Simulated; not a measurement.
For anti-La2O3-type Mg₃Sb₂, PBE-D4 (plane waves, PAW) gives:

| Quantity | Value |
|---|---|
| lattice constant a | 4.536 Å |
| c axis length | 7.168 Å |
| formation enthalpy | -0.418 eV/atom |

In the relaxed PBE-D4 geometry an interatomic distance lies near a switch in the dispersion term, which can move the cell.

Problem. What does PBE0 (PAW) give for the same quantities?

Solution. 
- lattice constant a: 4.567 Å (rises by 0.7 %)
- lattice parameter c: 7.211 Å (rises by 0.6 %)
- formation enthalpy: -0.495 eV/atom (moves by -0.077 eV/atom)

For comparison: lattice constant a 4.562 Å (measured, 299 K, no zero-point or thermal correction; as tabulated in arXiv:1807.00599); lattice parameter c 7.229 Å (measured, 299 K, no zero-point or thermal correction; as tabulated in arXiv:1807.00599); formation enthalpy -0.49 eV/atom (measured, 298 K, not corrected to a static lattice, sources range from -0.622 to -0.490; as tabulated in Zhang et al. (2018), doi:10.1038/s41524-018-0065-z).

Changes are worked out from the printed values.

Unless a cell is named, each level is at its own relaxed cell (PBE-D4 25.54, PBE0 26.05 Å³/atom).

Levels without +SOC leave out spin–orbit coupling, which shifts energies and cells of such heavy elements.

The program's density-functional and Hartree–Fock values are scalar-relativistic unless marked +SOC, with PAW data made under PBE.
